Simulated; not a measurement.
# AlH3+ (doublet): PBE0, B3LYP, wB97M-V over a scan of the angle H2–Al1–H3, aug-cc-pVDZ, part 3 of 3

Gaussian basis; aug-cc-pVDZ, all electrons in the functionals. The steps go on from the part before.

### 21 wB97M-V, 122.1°

in.yaml reads:

```yaml
crystal:
  periodic: [false, false, false]
  atoms:
    - {symbol: Al, position_ang: [0.000000, 0.017756, 0.000000]}
    - {symbol: H, position_ang: [0.000000, 0.773054, -1.365400]}
    - {symbol: H, position_ang: [0.000000, 0.773052, 1.365401]}
    - {symbol: H, position_ang: [0.000000, -2.021416, -0.000001]}
basis:
  gaussian: {orbitals: aug-cc-pVDZ}
total_charge: 1
magnetization: {spin_polarized: true, initial_magnetization: 1}
hamiltonian: {xc: {name: wB97M-V}}
output: {orbitals: {seedname: orbitals}}
```

Launch:

```sh
dft run in.yaml --threads 1 --pin off --events-out ev --progress --plain --max-ram 2393MiB
```

Standard output (excerpt; [...] marks lines left out):

```text
Functional definition: wB97M-V
  name "wB97M-V"
  cite "Mardirossian & Head-Gordon, J. Chem. Phys. 144, 214110 (2016) doi:10.1063/1.4952647"
  cite "Becke, J. Chem. Phys. 107, 8554 (1997) doi:10.1063/1.475007"
  cite "Vydrov & Van Voorhis, J. Chem. Phys. 133, 244103 (2010) doi:10.1063/1.3521275"
  # Of w^i u^j: cxij and so on, Table III.
[...]
  gx(w, u) = 1 - cx + cx01*u + cx10*w
[...]
      + integral(e_c_pw_mod_opposite_spin*gos(b97_w_opposite, b97_u_opposite)) + vv10(b, c)
533 factors; their error is unknown
247 factors; integrals over basis functions are off by at most 2.0e-5 eV
[...]
mean field -6632.89809281 eV, -243.7545089710 hartree, gradient 4.5e-5 eV, S^2 0.754366; 1 other end points of the search recorded, 0 dependent functions left out
reference -6632.89813139 eV, -243.7545103889 hartree; 8, 7 occupied and 46, 47 virtual orbitals, 533 factors
Total energy: -6632.89813139 eV, -243.7545103889 hartree
```

Run time: 9.5 s. Hardware: 1 thread of Arm Neoverse N1, shared host.

From the report: ⟨S²⟩ of the determinant 0.754 (pure doublet: 0.75).

### 22 wB97M-V, 142.6°

in.yaml reads:

```yaml
crystal:
  periodic: [false, false, false]
  atoms:
    - {symbol: Al, position_ang: [0.000000, 0.034889, 0.000000]}
    - {symbol: H, position_ang: [0.000000, 0.535175, -1.478007]}
    - {symbol: H, position_ang: [0.000000, 0.535160, 1.478012]}
    - {symbol: H, position_ang: [0.000000, -2.004283, -0.000010]}
basis:
  gaussian: {orbitals: aug-cc-pVDZ}
total_charge: 1
magnetization: {spin_polarized: true, initial_magnetization: 1}
hamiltonian: {xc: {name: wB97M-V}}
output: {forces: true, orbitals: {seedname: orbitals}}
```

The command is unchanged.

Standard output:

```text
Functional definition: wB97M-V
  name "wB97M-V"
  cite "Mardirossian & Head-Gordon, J. Chem. Phys. 144, 214110 (2016) doi:10.1063/1.4952647"
  cite "Becke, J. Chem. Phys. 107, 8554 (1997) doi:10.1063/1.475007"
  cite "Vydrov & Van Voorhis, J. Chem. Phys. 133, 244103 (2010) doi:10.1063/1.3521275"
  # Of w^i u^j: cxij and so on, Table III.
  parameter omega = 0.3/bohr
  parameter cx = 0.15
  parameter cx01 = 1.007
  parameter cx10 = 0.259
  parameter css00 = 0.443
  parameter css04 = -1.437
  parameter css10 = -4.535
  parameter css20 = -3.390
  parameter css43 = 4.278
  parameter cos00 = 1.000
  parameter cos10 = 1.358
  parameter cos20 = 2.924
  parameter cos21 = -8.812
  parameter cos60 = -1.390
  parameter cos61 = 9.142
  parameter b = 6.0
  parameter c = 0.01
  gx(w, u) = 1 - cx + cx01*u + cx10*w
  gss(w, u) = css00 + css04*u^4 + css10*w + css20*w^2 + css43*w^4*u^3
  gos(w, u) = cos00 + cos10*w + (cos20 + cos21*u)*w^2 + (cos60 + cos61*u)*w^6
  exchange = spin_sum(e_x_unif_sr(omega)*gx(b97_w, b97_u_x)) + cx*exact_x_sr(omega) + exact_x_lr(omega)
  correlation = spin_sum(e_c_pw_mod_same_spin*gss(b97_w, b97_u_same))
      + integral(e_c_pw_mod_opposite_spin*gos(b97_w_opposite, b97_u_opposite)) + vv10(b, c)
522 factors; integrals over basis functions are off by at most 5.7e-4 eV
247 factors; integrals over basis functions are off by at most 1.9e-5 eV
mean field evaluation 1: about -6632.6259 eV, gradient 7.3e0 eV
mean field evaluation 2: about -6633.2047 eV, gradient 1.5e0 eV
mean field evaluation 4: about -6633.2551 eV, gradient 1.9e-1 eV
mean field evaluation 8: about -6633.2555 eV, gradient 2.0e-2 eV
mean field -6633.25549215 eV, -243.7676431545 hartree, gradient 2.4e-5 eV, S^2 0.753001; 0 other end points of the search recorded, 0 dependent functions left out
the calculation of the forces begins
reference -6633.25553151 eV, -243.7676446009 hartree; 8, 7 occupied and 46, 47 virtual orbitals, 522 factors
Total energy: -6633.25553151 eV, -243.7676446009 hartree
Atom 0 at     0.000000     0.034889     0.000000 Å, force     0.000000     0.906543     0.000005 eV/Å
Atom 1 at     0.000000     0.535175    -1.478007 Å, force     0.000000    -0.415266    -0.134681 eV/Å
Atom 2 at     0.000000     0.535160     1.478012 Å, force    -0.000000    -0.415267     0.134677 eV/Å
Atom 3 at     0.000000    -2.004283    -0.000010 Å, force    -0.000000    -0.076009    -0.000000 eV/Å
Dipole moment:     0.000000    -0.396831    -0.000002 e Å
```

It took 9 s on 1 thread of Arm Neoverse N1, shared host.

From the report: ⟨S²⟩ of the determinant 0.753 (pure doublet: 0.75).

### 23 wB97M-V, 155.5°

in.yaml reads:

```yaml
crystal:
  periodic: [false, false, false]
  atoms:
    - {symbol: Al, position_ang: [0.000000, 0.046257, 0.000000]}
    - {symbol: H, position_ang: [0.000000, 0.377328, -1.524855]}
    - {symbol: H, position_ang: [0.000000, 0.377342, 1.524852]}
    - {symbol: H, position_ang: [0.000000, -1.992915, 0.000009]}
basis:
  gaussian: {orbitals: aug-cc-pVDZ}
total_charge: 1
magnetization: {spin_polarized: true, initial_magnetization: 1}
hamiltonian: {xc: {name: wB97M-V}}
output: {orbitals: {seedname: orbitals}}
```

Same command.

Standard output (excerpt; [...] marks lines left out):

```text
Functional definition: wB97M-V
  name "wB97M-V"
  cite "Mardirossian & Head-Gordon, J. Chem. Phys. 144, 214110 (2016) doi:10.1063/1.4952647"
  cite "Becke, J. Chem. Phys. 107, 8554 (1997) doi:10.1063/1.475007"
  cite "Vydrov & Van Voorhis, J. Chem. Phys. 133, 244103 (2010) doi:10.1063/1.3521275"
  # Of w^i u^j: cxij and so on, Table III.
[...]
  gx(w, u) = 1 - cx + cx01*u + cx10*w
[...]
      + integral(e_c_pw_mod_opposite_spin*gos(b97_w_opposite, b97_u_opposite)) + vv10(b, c)
533 factors; their error is unknown
247 factors; integrals over basis functions are off by at most 2.0e-5 eV
[...]
mean field -6633.36793112 eV, -243.7717752105 hartree, gradient 2.5e-5 eV, S^2 0.752402; 0 other end points of the search recorded, 0 dependent functions left out
reference -6633.36797118 eV, -243.7717766824 hartree; 8, 7 occupied and 46, 47 virtual orbitals, 533 factors
Total energy: -6633.36797118 eV, -243.7717766824 hartree
```

Wall time 8.5 s (1 thread of Arm Neoverse N1, shared host).

From the report: ⟨S²⟩ of the determinant 0.752 (pure doublet: 0.75).

### 24 wB97M-V, 167.6°

in.yaml reads:

```yaml
crystal:
  periodic: [false, false, false]
  atoms:
    - {symbol: Al, position_ang: [0.000000, 0.057143, 0.000000]}
    - {symbol: H, position_ang: [0.000000, 0.226182, -1.551198]}
    - {symbol: H, position_ang: [0.000000, 0.226189, 1.551197]}
    - {symbol: H, position_ang: [0.000000, -1.982029, 0.000004]}
basis:
  gaussian: {orbitals: aug-cc-pVDZ}
total_charge: 1
magnetization: {spin_polarized: true, initial_magnetization: 1}
hamiltonian: {xc: {name: wB97M-V}}
output: {forces: true, orbitals: {seedname: orbitals}}
```

Launched as before.

Standard output:

```text
Functional definition: wB97M-V
  name "wB97M-V"
  cite "Mardirossian & Head-Gordon, J. Chem. Phys. 144, 214110 (2016) doi:10.1063/1.4952647"
  cite "Becke, J. Chem. Phys. 107, 8554 (1997) doi:10.1063/1.475007"
  cite "Vydrov & Van Voorhis, J. Chem. Phys. 133, 244103 (2010) doi:10.1063/1.3521275"
  # Of w^i u^j: cxij and so on, Table III.
  parameter omega = 0.3/bohr
  parameter cx = 0.15
  parameter cx01 = 1.007
  parameter cx10 = 0.259
  parameter css00 = 0.443
  parameter css04 = -1.437
  parameter css10 = -4.535
  parameter css20 = -3.390
  parameter css43 = 4.278
  parameter cos00 = 1.000
  parameter cos10 = 1.358
  parameter cos20 = 2.924
  parameter cos21 = -8.812
  parameter cos60 = -1.390
  parameter cos61 = 9.142
  parameter b = 6.0
  parameter c = 0.01
  gx(w, u) = 1 - cx + cx01*u + cx10*w
  gss(w, u) = css00 + css04*u^4 + css10*w + css20*w^2 + css43*w^4*u^3
  gos(w, u) = cos00 + cos10*w + (cos20 + cos21*u)*w^2 + (cos60 + cos61*u)*w^6
  exchange = spin_sum(e_x_unif_sr(omega)*gx(b97_w, b97_u_x)) + cx*exact_x_sr(omega) + exact_x_lr(omega)
  correlation = spin_sum(e_c_pw_mod_same_spin*gss(b97_w, b97_u_same))
      + integral(e_c_pw_mod_opposite_spin*gos(b97_w_opposite, b97_u_opposite)) + vv10(b, c)
522 factors; integrals over basis functions are off by at most 6.3e-4 eV
247 factors; integrals over basis functions are off by at most 2.1e-5 eV
mean field evaluation 1: about -6632.9186 eV, gradient 6.5e0 eV
mean field evaluation 2: about -6633.3593 eV, gradient 1.3e0 eV
mean field evaluation 4: about -6633.4035 eV, gradient 1.7e-1 eV
mean field evaluation 8: about -6633.4030 eV, gradient 1.2e-2 eV
mean field -6633.40298180 eV, -243.7730632990 hartree, gradient 1.7e-5 eV, S^2 0.751986; 0 other end points of the search recorded, 0 dependent functions left out
the calculation of the forces begins
reference -6633.40302242 eV, -243.7730647917 hartree; 8, 7 occupied and 46, 47 virtual orbitals, 522 factors
Total energy: -6633.40302242 eV, -243.7730647917 hartree
Atom 0 at     0.000000     0.057143     0.000000 Å, force     0.000000     0.190743    -0.000000 eV/Å
Atom 1 at     0.000000     0.226182    -1.551198 Å, force     0.000000    -0.013843     0.063288 eV/Å
Atom 2 at     0.000000     0.226189     1.551197 Å, force    -0.000000    -0.013843    -0.063288 eV/Å
Atom 3 at     0.000000    -1.982029     0.000004 Å, force    -0.000000    -0.163058     0.000000 eV/Å
Dipole moment:     0.000000    -0.182043     0.000000 e Å
```

It took 9 s on 1 thread of Arm Neoverse N1, shared host.

From the report: ⟨S²⟩ of the determinant 0.752 (pure doublet: 0.75).

### 25 wB97M-V, 180.0°

in.yaml reads:

```yaml
crystal:
  periodic: [false, false, false]
  atoms:
    - {symbol: Al, position_ang: [0.000000, 0.068500, 0.000000]}
    - {symbol: H, position_ang: [0.000000, 0.068497, -1.560382]}
    - {symbol: H, position_ang: [0.000000, 0.068503, 1.560381]}
    - {symbol: H, position_ang: [0.000000, -1.970672, 0.000004]}
basis:
  gaussian: {orbitals: aug-cc-pVDZ}
total_charge: 1
magnetization: {spin_polarized: true, initial_magnetization: 1}
hamiltonian: {xc: {name: wB97M-V}}
output: {forces: true, orbitals: {seedname: orbitals}}
```

Same command.

Standard output:

```text
Functional definition: wB97M-V
  name "wB97M-V"
  cite "Mardirossian & Head-Gordon, J. Chem. Phys. 144, 214110 (2016) doi:10.1063/1.4952647"
  cite "Becke, J. Chem. Phys. 107, 8554 (1997) doi:10.1063/1.475007"
  cite "Vydrov & Van Voorhis, J. Chem. Phys. 133, 244103 (2010) doi:10.1063/1.3521275"
  # Of w^i u^j: cxij and so on, Table III.
  parameter omega = 0.3/bohr
  parameter cx = 0.15
  parameter cx01 = 1.007
  parameter cx10 = 0.259
  parameter css00 = 0.443
  parameter css04 = -1.437
  parameter css10 = -4.535
  parameter css20 = -3.390
  parameter css43 = 4.278
  parameter cos00 = 1.000
  parameter cos10 = 1.358
  parameter cos20 = 2.924
  parameter cos21 = -8.812
  parameter cos60 = -1.390
  parameter cos61 = 9.142
  parameter b = 6.0
  parameter c = 0.01
  gx(w, u) = 1 - cx + cx01*u + cx10*w
  gss(w, u) = css00 + css04*u^4 + css10*w + css20*w^2 + css43*w^4*u^3
  gos(w, u) = cos00 + cos10*w + (cos20 + cos21*u)*w^2 + (cos60 + cos61*u)*w^6
  exchange = spin_sum(e_x_unif_sr(omega)*gx(b97_w, b97_u_x)) + cx*exact_x_sr(omega) + exact_x_lr(omega)
  correlation = spin_sum(e_c_pw_mod_same_spin*gss(b97_w, b97_u_same))
      + integral(e_c_pw_mod_opposite_spin*gos(b97_w_opposite, b97_u_opposite)) + vv10(b, c)
522 factors; integrals over basis functions are off by at most 6.7e-4 eV
246 factors; integrals over basis functions are off by at most 2.1e-5 eV
mean field evaluation 1: about -6632.9169 eV, gradient 6.3e0 eV
mean field evaluation 2: about -6633.3298 eV, gradient 1.3e0 eV
mean field evaluation 4: about -6633.3722 eV, gradient 1.6e-1 eV
mean field evaluation 8: about -6633.3716 eV, gradient 9.8e-3 eV
mean field -6633.37156307 eV, -243.7719086820 hartree, gradient 1.6e-5 eV, S^2 0.751696; 0 other end points of the search recorded, 0 dependent functions left out
the calculation of the forces begins
reference -6633.37160392 eV, -243.7719101832 hartree; 8, 7 occupied and 46, 47 virtual orbitals, 522 factors
Total energy: -6633.37160392 eV, -243.7719101832 hartree
Atom 0 at     0.000000     0.068500     0.000000 Å, force    -0.000000    -0.173688     0.000000 eV/Å
Atom 1 at     0.000000     0.068497    -1.560382 Å, force     0.000000     0.191105     0.066602 eV/Å
Atom 2 at     0.000000     0.068503     1.560381 Å, force     0.000000     0.191105    -0.066602 eV/Å
Atom 3 at     0.000000    -1.970672     0.000004 Å, force    -0.000000    -0.208521     0.000000 eV/Å
Dipole moment:     0.000000    -0.071752     0.000000 e Å
```

Wall time 9 s (1 thread of Arm Neoverse N1, shared host).

From the report: ⟨S²⟩ of the determinant 0.752 (pure doublet: 0.75).

From 167.6°: +0.7 kcal/mol.

### 26 The comparison

The yardstick is full CI for this spin, exact in this basis with these frozen cores. It comes from earlier runs at the same points. Energies in kcal/mol, counted from 167.6°; blanks weren't run or aren't comparable.

```tsv
level	73.3°	88.5°	103.0°	122.1°	142.6°	155.5°	167.6°	180.0°
FCI	27.0	30.6	25.2	11.9	3.5	0.8	0.0	0.7
PBE0	26.2	29.8	24.9	11.6	3.4	0.8	0.0	0.7
B3LYP	25.3	28.4	24.2	11.0	3.1	0.7	0.0	0.8
wB97M-V	27.8	31.7	25.0	11.6	3.4	0.8	0.0	0.7
```

Largest miss and mean time a point (FCI took 2.2 min a point; shared hosts):

```tsv
level	largest miss (kcal/mol)	where	time a point
PBE0	-0.8	88.5°	3.2 s
B3LYP	-2.2	88.5°	4.1 s
wB97M-V	+1.1	88.5°	12 s
```

### 27 Results

The summary covers parts 1 to 3.

```
             quantity                  value
span of the FCI curve          30.6 kcal/mol
   largest miss, PBE0  -0.8 kcal/mol (88.5°)
  largest miss, B3LYP  -2.2 kcal/mol (88.5°)
largest miss, wB97M-V  +1.1 kcal/mol (88.5°)
```

Of the functionals, PBE0 keep the smallest largest miss at the points compared (at most 0.8 kcal/mol) and B3LYP strays most (2.2 kcal/mol, at 88.5°). Functionals and the yardstick converge differently with the basis, so part of each miss in aug-cc-pVDZ is the basis.
